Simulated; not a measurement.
Task: ZnGeP2 (chalcopyrite, space group No. 122) is relaxed with DFT-PBEsol with PAW potentials. What lattice parameters of the conventional cell result?

Result: a = 5.425 Å, c = 10.709 Å.

Task: Give the free coordinates with the occupied sites.

Result: In one choice of origin and axes:

```csv
atom,site,symmetry,x,y,z
Ge,4b,-4..,0.0000,0.0000,0.5000
Zn,4a,-4..,0.0000,0.0000,0.0000
P,8d,.2.,0.2517,0.2500,0.1250
```

Task: Is it a metal or does it have a gap at this level?

Result: A gap of 1.07 eV, indirect.

Measured, for comparison: gap (eV) 2.05 [pseudodirect; temperature not stated; sources disagree; as given in Sergey N. Rashkeev, Sukit Limpijumnong, Walter R. L. Lambrecht, Physical review. B, Condensed matter (1999), arXiv:cond-mat/9809378] against 1.07; a (Å) 5.463 [temperature not stated; as given in Sergey N. Rashkeev, Sukit Limpijumnong, Walter R. L. Lambrecht, Physical review. B, Condensed matter (1999), arXiv:cond-mat/9809378] against 5.425; c (Å) 10.740 [temperature not stated; as given in Sergey N. Rashkeev, Sukit Limpijumnong, Walter R. L. Lambrecht, Physical review. B, Condensed matter (1999), arXiv:cond-mat/9809378] against 10.709. The calculation is for a static lattice.

Space group I-42d (chalcopyrite). The PBEsol relaxation kept the symmetry of its start. Spin–orbit coupling is left out wherever it is not named.

Potentials: the later of the program's two PAW sets.
